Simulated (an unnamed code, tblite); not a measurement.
# The cluster VTe₂: which isomer is lowest

Which shape does the cluster VTe₂ prefer? Candidates from a tight-binding search are relaxed and compared.

Computed with the unnamed code, Gaussian basis. Level: relaxed with PBE0-D4/def2-TZVP, doublet.

4 further runs of the same task are left out: 1 for a known fault of the program, 1 that didn't finish, 2 set aside as unsound or not needed. Runs told in other sessions of the task aren't counted.

## 1. Starting geometry

3 atoms, charge 0, spin multiplicity 2.

Atoms are counted from 1 here; the program's logs count them from 0.

Bond lengths: V1–Te2 2.604 Å, V1–Te3 2.603 Å, Te2–Te3 2.730 Å. Angles: Te2–V1–Te3 63.2°, V1–Te2–Te3 58.4°, V1–Te3–Te2 58.4°.

Te takes a core potential in the def2 sets. No spin-orbit coupling is included.

A search from random starts with GFN1-xTB found 4 distinct shapes; 2 go on here. The structure above is candidate A, which lies 0.00 eV above the lowest at that level; B lies 0.55 eV above the lowest at that level.

## 2. Relaxing candidate A

in.yaml

```yaml
crystal:
  periodic: [false, false, false]
  atoms:
    - {symbol: V, position_ang: [-0.626390, -1.338760, 0.000500]}
    - {symbol: Te, position_ang: [-0.922830, 1.248500, -0.019270]}
    - {symbol: Te, position_ang: [1.549220, 0.090260, 0.018780]}
basis:
  gaussian: {orbitals: def2-TZVP}
magnetization: {spin_polarized: true, initial_magnetization: 1}
hamiltonian: {xc: pbe0, dispersion: d4}
scf: {lower_state_search: "off"}
output: {orbitals: {seedname: orbitals}}
relax: {f_tol: 0.02, max_steps: 100}
```

Launch:

```console
$ dft run in.yaml --threads 4 --pin off --events-out ev --progress --plain --max-ram 3916MiB
```

Output:

```text
Functional definition: PBE0
  name "PBE0"
  cite "Adamo & Barone, J. Chem. Phys. 110, 6158 (1999) doi:10.1063/1.478522"
  cite "Perdew, Burke & Ernzerhof, Phys. Rev. Lett. 77, 3865 (1996) doi:10.1103/PhysRevLett.77.3865"
  parent pbe
  parameter a = 0.25
  parameter kappa = 0.804
  parameter beta = 0.06672455060314922
  exchange = (1 - a)*pbe_x(kappa = kappa, mu = beta*pi^2/3) + a*exact_x
  correlation = pbe_c(beta = beta)
these checks for a lower state are left out or cut short: stability, starts, cluster_reference, orbital_swaps, neighbouring_geometries, increment
1489 factors; integrals over basis functions are off by at most 2.5e-4 eV
mean field evaluation 1: about -40218.4155 eV, gradient 1.3e2 eV
mean field evaluation 2: about -40041.1985 eV, gradient 2.1e2 eV
mean field evaluation 4: about -40265.1262 eV, gradient 3.1e1 eV
mean field evaluation 8: about -40268.5808 eV, gradient 2.6e-1 eV
mean field evaluation 16: about -40268.6822 eV, gradient 1.6e-1 eV
mean field evaluation 32: about -40269.3030 eV, gradient 2.8e-2 eV
mean field -40269.30314981 eV, -1479.8695952414 hartree, gradient 5.9e-6 eV, S^2 1.772532; 0 other end points of the search recorded, 0 dependent functions left out
the calculation of the forces begins
reference -40269.30317552 eV, -1479.8695961862 hartree; 36, 35 occupied and 109, 110 virtual orbitals, 1489 factors
relax step   1: F+E_penalty+E_count = -40269.42843933 eV  Δ(F+E_penalty+E_count) = +0.000e0 eV  max|allowed force component| = 5.187e-1 eV/Å  Δτ_max = 0.0000 Å  (173 SCF iters, accepted)
these checks for a lower state are left out or cut short: stability, starts, cluster_reference, orbital_swaps, neighbouring_geometries, increment
1489 factors; integrals over basis functions are off by at most 2.2e-4 eV
mean field -40269.29838938 eV, -1479.8694202988 hartree, gradient 2.5e-6 eV, S^2 1.754540; 0 other end points of the search recorded, 0 dependent functions left out
the calculation of the forces begins
reference -40269.29841491 eV, -1479.8694212370 hartree; 36, 35 occupied and 109, 110 virtual orbitals, 1489 factors
relax step   2: F+E_penalty+E_count = -40269.42364624 eV  Δ(F+E_penalty+E_count) = +4.793e-3 eV  max|allowed force component| = 4.726e-1 eV/Å  Δτ_max = 0.0708 Å  (81 SCF iters, rejected (line search))
these checks for a lower state are left out or cut short: stability, starts, cluster_reference, orbital_swaps, neighbouring_geometries, increment
1489 factors; integrals over basis functions are off by at most 2.4e-4 eV
mean field evaluation 64: about -40269.3198 eV, gradient 3.4e-6 eV
mean field -40269.31982944 eV, -1479.8702082066 hartree, gradient 3.4e-6 eV, S^2 1.763323; 0 other end points of the search recorded, 0 dependent functions left out
the calculation of the forces begins
reference -40269.31985507 eV, -1479.8702091486 hartree; 36, 35 occupied and 109, 110 virtual orbitals, 1489 factors
relax step   3: F+E_penalty+E_count = -40269.44516138 eV  Δ(F+E_penalty+E_count) = -1.672e-2 eV  max|allowed force component| = 2.104e-2 eV/Å  Δτ_max = 0.0349 Å  (71 SCF iters, accepted)
these checks for a lower state are left out or cut short: stability, starts, cluster_reference, orbital_swaps, neighbouring_geometries, increment
1489 factors; integrals over basis functions are off by at most 2.3e-4 eV
mean field -40269.31987016 eV, -1479.8702097030 hartree, gradient 6.6e-6 eV, S^2 1.763004; 0 other end points of the search recorded, 0 dependent functions left out
the calculation of the forces begins
reference -40269.31989579 eV, -1479.8702106448 hartree; 36, 35 occupied and 109, 110 virtual orbitals, 1489 factors
relax step   4: F+E_penalty+E_count = -40269.44519524 eV  Δ(F+E_penalty+E_count) = -3.386e-5 eV  max|allowed force component| = 4.041e-4 eV/Å  Δτ_max = 0.0015 Å  (46 SCF iters, accepted)
Total energy: -40269.44522087 eV, -1479.8748162565 hartree
Atom 0 at    -0.611674    -1.306364     0.000482 Å, force    -0.000238    -0.000134    -0.000002 eV/Å
Atom 1 at    -0.942864     1.237882    -0.019454 Å, force     0.000404    -0.000204     0.000006 eV/Å
Atom 2 at     1.554538     0.068483     0.018982 Å, force    -0.000166     0.000338    -0.000004 eV/Å
Dipole moment:    -0.504522    -1.076879     0.020291 e Å
Checks for a lower state left out: stability, starts, cluster_reference, orbital_swaps, neighbouring_geometries, increment
```

Wall time 25 s (4 threads of Arm Neoverse V2, shared host); peak memory 0.63 GiB.

Along the way: (the energy doesn't fall at every step)

```tsv
step	energy from step 1 (eV)	largest force component (eV/Å)
1	0.0000	0.5187
2	0.0048	0.4726
3	-0.0167	0.0210
4	-0.0168	0.0004
```

Close pairs (by a distance rule), those that changed most:

```tsv
bond	before (Å)	after (Å)	change (Å)
V1–Te2	2.604	2.566	-0.038
V1–Te3	2.603	2.566	-0.037
Te2–Te3	2.730	2.758	+0.028
```

## 3. Relaxing candidate B

in.yaml

```yaml
crystal:
  periodic: [false, false, false]
  atoms:
    - {symbol: V, position_ang: [0.718690, -0.910480, 0.088530]}
    - {symbol: Te, position_ang: [-0.723050, 0.325110, 1.575030]}
    - {symbol: Te, position_ang: [0.004350, 0.585370, -1.663560]}
basis:
  gaussian: {orbitals: def2-TZVP}
magnetization: {spin_polarized: true, initial_magnetization: 1}
hamiltonian: {xc: pbe0, dispersion: d4}
scf: {lower_state_search: "off"}
output: {orbitals: {seedname: orbitals}}
relax: {f_tol: 0.02, max_steps: 100}
```

Same command.

Output:

```text
Functional definition: PBE0
  name "PBE0"
  cite "Adamo & Barone, J. Chem. Phys. 110, 6158 (1999) doi:10.1063/1.478522"
  cite "Perdew, Burke & Ernzerhof, Phys. Rev. Lett. 77, 3865 (1996) doi:10.1103/PhysRevLett.77.3865"
  parent pbe
  parameter a = 0.25
  parameter kappa = 0.804
  parameter beta = 0.06672455060314922
  exchange = (1 - a)*pbe_x(kappa = kappa, mu = beta*pi^2/3) + a*exact_x
  correlation = pbe_c(beta = beta)
these checks for a lower state are left out or cut short: stability, starts, cluster_reference, orbital_swaps, neighbouring_geometries, increment
1483 factors; integrals over basis functions are off by at most 3.0e-4 eV
mean field evaluation 1: about -40222.4983 eV, gradient 1.3e2 eV
mean field evaluation 2: about -40059.8229 eV, gradient 2.0e2 eV
mean field evaluation 4: about -40265.1069 eV, gradient 3.1e1 eV
mean field evaluation 8: about -40268.1660 eV, gradient 4.9e-1 eV
mean field evaluation 16: about -40268.8977 eV, gradient 4.1e-1 eV
mean field evaluation 32: about -40268.9765 eV, gradient 5.7e-1 eV
mean field -40268.98302346 eV, -1479.8578308152 hartree, gradient 2.9e-6 eV, S^2 1.792077; 0 other end points of the search recorded, 0 dependent functions left out
the calculation of the forces begins
reference -40268.98304841 eV, -1479.8578317320 hartree; 36, 35 occupied and 109, 110 virtual orbitals, 1483 factors
relax step   1: F+E_penalty+E_count = -40269.10699702 eV  Δ(F+E_penalty+E_count) = +0.000e0 eV  max|allowed force component| = 2.129e-1 eV/Å  Δτ_max = 0.0000 Å  (202 SCF iters, accepted)
these checks for a lower state are left out or cut short: stability, starts, cluster_reference, orbital_swaps, neighbouring_geometries, increment
1483 factors; integrals over basis functions are off by at most 2.9e-4 eV
mean field -40268.98487605 eV, -1479.8578988967 hartree, gradient 4.9e-6 eV, S^2 1.798855; 0 other end points of the search recorded, 0 dependent functions left out
the calculation of the forces begins
reference -40268.98490109 eV, -1479.8578998168 hartree; 36, 35 occupied and 109, 110 virtual orbitals, 1483 factors
relax step   2: F+E_penalty+E_count = -40269.10832047 eV  Δ(F+E_penalty+E_count) = -1.323e-3 eV  max|allowed force component| = 1.958e-1 eV/Å  Δτ_max = 0.0439 Å  (61 SCF iters, accepted)
these checks for a lower state are left out or cut short: stability, starts, cluster_reference, orbital_swaps, neighbouring_geometries, increment
1483 factors; integrals over basis functions are off by at most 3.0e-4 eV
mean field -40268.98710134 eV, -1479.8579806744 hartree, gradient 2.3e-6 eV, S^2 1.795762; 0 other end points of the search recorded, 0 dependent functions left out
the calculation of the forces begins
reference -40268.98712634 eV, -1479.8579815932 hartree; 36, 35 occupied and 109, 110 virtual orbitals, 1483 factors
relax step   3: F+E_penalty+E_count = -40269.11077003 eV  Δ(F+E_penalty+E_count) = -2.450e-3 eV  max|allowed force component| = 7.353e-3 eV/Å  Δτ_max = 0.0155 Å  (64 SCF iters, accepted)
Total energy: -40269.11079503 eV, -1479.8625263338 hartree
Atom 0 at     0.714947    -0.905684     0.087916 Å, force    -0.005587     0.007353    -0.001463 eV/Å
Atom 1 at    -0.727402     0.320568     1.602814 Å, force     0.002555    -0.003363     0.000669 eV/Å
Atom 2 at     0.012445     0.585116    -1.690731 Å, force     0.003032    -0.003991     0.000794 eV/Å
Dipole moment:     0.526577    -0.669300     0.064573 e Å
Checks for a lower state left out: stability, starts, cluster_reference, orbital_swaps, neighbouring_geometries, increment
```

Wall time 22 s (4 threads of Arm Neoverse V2, shared host); peak memory 0.63 GiB.

The steps of the relaxation:

```tsv
step	energy from step 1 (eV)	largest force component (eV/Å)
1	0.0000	0.2129
2	-0.0013	0.1958
3	-0.0038	0.0074
```

Close pairs (by a distance rule), those that changed most:

```tsv
bond	before (Å)	after (Å)	change (Å)
V1–Te2	2.411	2.425	+0.013
V1–Te3	2.412	2.425	+0.013
```

## 4. The relaxed candidates

```tsv
candidate	point group	bonds (count, mean Å)	energy above the lowest (eV)
A	C2v	Te–V 2, 2.57; Te–Te 1, 2.76	0.000
B	C2v	Te–V 2, 2.42	0.334
```

## 5. Candidate B, GFN1-xTB

Tight binding, by tblite at 300 K electronic temperature and without a spin-polarisation term:

```python
tblite.interface.Calculator('GFN1-xTB', numbers, positions, charge=0, uhf=1).singlepoint()
```

Energy -243.5807 eV.

## 6. Candidate B, GFN2-xTB

Tight binding, by tblite at 300 K electronic temperature and without a spin-polarisation term:

```python
tblite.interface.Calculator('GFN2-xTB', numbers, positions, charge=0, uhf=1).singlepoint()
```

Energy -219.5132 eV.

## 7. Candidate B, PBE0-D4/def2-TZVP

start.molden holds the orbitals of an earlier run on this state, given as this run's starting guess.

in.yaml

```yaml
crystal:
  periodic: [false, false, false]
  atoms:
    - {symbol: V, position_ang: [0.714947, -0.905684, 0.087916]}
    - {symbol: Te, position_ang: [-0.727402, 0.320568, 1.602814]}
    - {symbol: Te, position_ang: [0.012445, 0.585116, -1.690731]}
basis:
  gaussian: {orbitals: def2-TZVP, initial_orbitals: start.molden}
magnetization: {spin_polarized: true, initial_magnetization: 1}
hamiltonian: {xc: pbe0, dispersion: d4}
scf: {omitted_lower_state_checks: [starts]}
output: {orbitals: {seedname: orbitals}}
```

Same command.

Output:

```text
Functional definition: PBE0
  name "PBE0"
  cite "Adamo & Barone, J. Chem. Phys. 110, 6158 (1999) doi:10.1063/1.478522"
  cite "Perdew, Burke & Ernzerhof, Phys. Rev. Lett. 77, 3865 (1996) doi:10.1103/PhysRevLett.77.3865"
  parent pbe
  parameter a = 0.25
  parameter kappa = 0.804
  parameter beta = 0.06672455060314922
  exchange = (1 - a)*pbe_x(kappa = kappa, mu = beta*pi^2/3) + a*exact_x
  correlation = pbe_c(beta = beta)
these checks for a lower state are left out or cut short: starts
1355 factors; integrals over basis functions are off by at most 3.4e-4 eV
mean field evaluation 1: about -40268.9069 eV, gradient 2.6e-1 eV
mean field evaluation 2: about -40268.9871 eV, gradient 8.9e-5 eV
mean field evaluation 4: about -40268.9871 eV, gradient 1.4e-5 eV
mean field -40268.98710036 eV, -1479.8579806384 hartree, gradient 8.8e-6 eV, S^2 1.795762; 0 other end points of the search recorded, 0 dependent functions left out
reference -40268.98712536 eV, -1479.8579815572 hartree; 36, 35 occupied and 109, 110 virtual orbitals, 1355 factors
Total energy: -40269.11079405 eV, -1479.8625262978 hartree
Checks for a lower state left out: starts
```

Wall time 7.5 s (4 threads of Arm Neoverse V2, shared host); peak memory 0.59 GiB.

HOMO -6.07 eV, LUMO -3.81 eV (over both spins); ⟨S²⟩ 1.796 (pure: 0.75). Doubts: spin contamination.

## 8. Candidate B, PBE-D4/def2-TZVP

Changes to in.yaml since step 7:

```diff
@@ -9,4 +9,4 @@
 magnetization: {spin_polarized: true, initial_magnetization: 1}
-hamiltonian: {xc: pbe0, dispersion: d4}
+hamiltonian: {xc: pbe, dispersion: d4}
 scf: {omitted_lower_state_checks: [starts]}
-output: {orbitals: {seedname: orbitals}}
+output: {forces: true, orbitals: {seedname: orbitals}}
```

Launched as before.

Output:

```text
Functional definition: PBE
  name "PBE"
  cite "Perdew, Burke & Ernzerhof, Phys. Rev. Lett. 77, 3865 (1996) doi:10.1103/PhysRevLett.77.3865"
  parent pbe
  parameter kappa = 0.804
  parameter beta = 0.06672455060314922
  exchange = pbe_x(kappa = kappa, mu = beta*pi^2/3)
  correlation = pbe_c(beta = beta)
these checks for a lower state are left out or cut short: starts
1206 factors; their error is unknown
mean field evaluation 1: about -40268.3415 eV, gradient 6.4e0 eV
mean field evaluation 2: about -40268.5791 eV, gradient 5.8e-1 eV
mean field evaluation 4: about -40268.3426 eV, gradient 5.2e-1 eV
mean field evaluation 8: about -40268.3472 eV, gradient 9.2e-1 eV
mean field evaluation 16: about -40268.9488 eV, gradient 1.9e-1 eV
mean field -40268.94903156 eV, -1479.8565816360 hartree, gradient 8.4e-6 eV, S^2 1.174309; 0 other end points of the search recorded, 0 dependent functions left out
the calculation of the forces begins
reference -40268.94906454 eV, -1479.8565828477 hartree; 36, 35 occupied and 109, 110 virtual orbitals, 1206 factors
Total energy: -40269.09387023 eV, -1479.8619043587 hartree
Atom 0 at     0.714947    -0.905684     0.087916 Å, force    -0.800438     1.014306    -0.099352 eV/Å
Atom 1 at    -0.727402     0.320568     1.602814 Å, force     0.245085    -0.562149     0.738938 eV/Å
Atom 2 at     0.012445     0.585116    -1.690731 Å, force     0.555353    -0.452157    -0.639586 eV/Å
Dipole moment:     0.455298    -0.576778     0.056033 e Å
Checks for a lower state left out: starts
```

Wall time 13 s (4 threads of Arm Neoverse V2, shared host).

HOMO -4.65 eV, LUMO -4.39 eV (over both spins); ⟨S²⟩ 1.174 (pure: 0.75). Doubts: spin contamination.

## 9. Candidate B, r2SCAN-D4/def2-TZVP

Changes to in.yaml since step 8:

```diff
@@ -9,4 +9,4 @@
 magnetization: {spin_polarized: true, initial_magnetization: 1}
-hamiltonian: {xc: pbe, dispersion: d4}
+hamiltonian: {xc: r2scan, dispersion: d4}
 scf: {omitted_lower_state_checks: [starts]}
-output: {forces: true, orbitals: {seedname: orbitals}}
+output: {orbitals: {seedname: orbitals}}
```

Same command.

Output:

```text
Functional definition: r2SCAN
  name "r2SCAN"
  cite "Furness, Kaplan, Ning, Perdew & Sun, J. Phys. Chem. Lett. 11, 8208 (2020) doi:10.1021/acs.jpclett.0c02405"
  cite "Furness, Kaplan, Ning, Perdew & Sun, J. Phys. Chem. Lett. 11, 9248 (2020) doi:10.1021/acs.jpclett.0c03077"
  parent r2scan
  parameter k0 = 0.174
  parameter k1 = 0.065
  parameter a1 = 4.9479
  exchange = r2scan_x(k0 = k0, k1 = k1, a1 = a1)
  correlation = r2scan_c
these checks for a lower state are left out or cut short: starts
1206 factors; their error is unknown
mean field evaluation 1: about -40279.5998 eV, gradient 4.8e0 eV
mean field evaluation 2: about -40279.7233 eV, gradient 3.0e-1 eV
mean field evaluation 4: about -40279.4782 eV, gradient 5.2e-1 eV
mean field evaluation 8: about -40279.4787 eV, gradient 7.2e-3 eV
mean field evaluation 16: about -40279.4787 eV, gradient 2.1e-5 eV
mean field -40279.47872803 eV, -1480.2435408438 hartree, gradient 4.4e-6 eV, S^2 1.789951; 0 other end points of the search recorded, 0 dependent functions left out
reference -40279.47874444 eV, -1480.2435414468 hartree; 36, 35 occupied and 109, 110 virtual orbitals, 1206 factors
Total energy: -40279.50319167 eV, -1480.2444398660 hartree
Checks for a lower state left out: starts
```

Wall time 19 s (4 threads of Arm Neoverse V2, shared host).

Report: HOMO -4.93 eV, LUMO -4.45 eV (over both spins); ⟨S²⟩ 1.790 (pure: 0.75). Doubts: spin contamination.

## 10. Candidate B, HF/def2-TZVP

Changes to in.yaml since step 9:

```diff
@@ -9,3 +9,3 @@
 magnetization: {spin_polarized: true, initial_magnetization: 1}
-hamiltonian: {xc: r2scan, dispersion: d4}
+hamiltonian: {xc: hf}
 scf: {omitted_lower_state_checks: [starts]}
```

The command is unchanged.

Output:

```text
Functional definition: HF
  name "HF"
  cite "Fock, Z. Phys. 61, 126 (1930) doi:10.1007/BF01340294"
  parent pbe
  exchange = exact_x
  correlation = 0
these checks for a lower state are left out or cut short: starts
1355 factors; integrals over basis functions are off by at most 3.4e-4 eV
mean field evaluation 1: about -40185.8249 eV, gradient 1.7e1 eV
mean field evaluation 2: about -40187.7621 eV, gradient 4.1e0 eV
mean field evaluation 4: about -40188.0046 eV, gradient 1.7e-1 eV
mean field evaluation 8: about -40188.2634 eV, gradient 1.1e0 eV
mean field evaluation 16: about -40188.4959 eV, gradient 1.8e-1 eV
mean field -40188.51790242 eV, -1476.9007921581 hartree, gradient 9.2e-6 eV, S^2 2.425909; 0 other end points of the search recorded, 0 dependent functions left out
reference -40188.51790242 eV, -1476.9007921581 hartree; 36, 35 occupied and 109, 110 virtual orbitals, 1355 factors
Total energy: -40188.51790242 eV, -1476.9007921581 hartree
Checks for a lower state left out: starts
```

It took 11 s on 4 threads of Arm Neoverse V2, shared host; peak memory 0.56 GiB.

HOMO -7.94 eV, LUMO -0.32 eV (over both spins); ⟨S²⟩ 2.426 (pure: 0.75). Doubts: spin contamination.

## 11. Candidate B, BHLYP-D4/def2-TZVP

Changes to in.yaml since step 10:

```diff
@@ -9,3 +9,3 @@
 magnetization: {spin_polarized: true, initial_magnetization: 1}
-hamiltonian: {xc: hf}
+hamiltonian: {xc: {name: BHLYP}, dispersion: d4}
 scf: {omitted_lower_state_checks: [starts]}
```

Launched as before.

Output:

```text
Functional definition: BHLYP
  name "BHLYP"
  cite "Becke, J. Chem. Phys. 98, 1372 (1993) doi:10.1063/1.464304"
  cite "Becke, Phys. Rev. A 38, 3098 (1988) doi:10.1103/PhysRevA.38.3098"
  cite "Lee, Yang & Parr, Phys. Rev. B 37, 785 (1988) doi:10.1103/PhysRevB.37.785"
  parameter a = 0.5
  exchange = (1 - a)*b88_x + a*exact_x
  correlation = lyp_c
these checks for a lower state are left out or cut short: starts
1355 factors; integrals over basis functions are off by at most 3.4e-4 eV
mean field evaluation 1: about -40269.1031 eV, gradient 5.5e0 eV
mean field evaluation 2: about -40269.3447 eV, gradient 6.6e-1 eV
mean field evaluation 4: about -40269.5197 eV, gradient 1.1e-1 eV
mean field evaluation 8: about -40269.5208 eV, gradient 1.9e-2 eV
mean field evaluation 16: about -40269.5208 eV, gradient 2.5e-5 eV
mean field -40269.52080700 eV, -1479.8775939957 hartree, gradient 8.0e-6 eV, S^2 1.890989; 0 other end points of the search recorded, 0 dependent functions left out
reference -40269.52094333 eV, -1479.8775990056 hartree; 36, 35 occupied and 109, 110 virtual orbitals, 1355 factors
Total energy: -40269.82491695 eV, -1479.8887698304 hartree
Checks for a lower state left out: starts
```

Wall time 12 s (4 threads of Arm Neoverse V2, shared host); peak memory 0.58 GiB.

From the report: HOMO -6.90 eV, LUMO -3.04 eV (over both spins); ⟨S²⟩ 1.891 (pure: 0.75). Doubts: spin contamination.

## 12. B against A

The energies of A at these levels come from its own runs, whose logs aren't repeated here.

```tsv
level	B above A (eV)	time
GFN1-xTB	+0.516	-
GFN2-xTB	+0.079	-
HF/def2-TZVP†	+0.447	36 s
PBE-D4/def2-TZVP†	-0.664	20 s
r2SCAN-D4/def2-TZVP†	+0.055	41 s
PBE0-D4/def2-TZVP†	+0.334	23 s
BHLYP-D4/def2-TZVP†	+0.613	38 s
```

Times add the two runs. † marks a level with a doubtful state (flagged, unstable, out of aufbau order, or strongly spin-contaminated); such levels are left out of the summary.

## 13. Summary of results

```
 quantity                   value
B above A  no level free of doubt
```

What this shows: Every level beyond tight binding has a doubtful state for B or A, so their order isn't settled. The search was small, so a lower isomer may exist. Only doublets are compared; another spin may lie lower and prefer another shape.
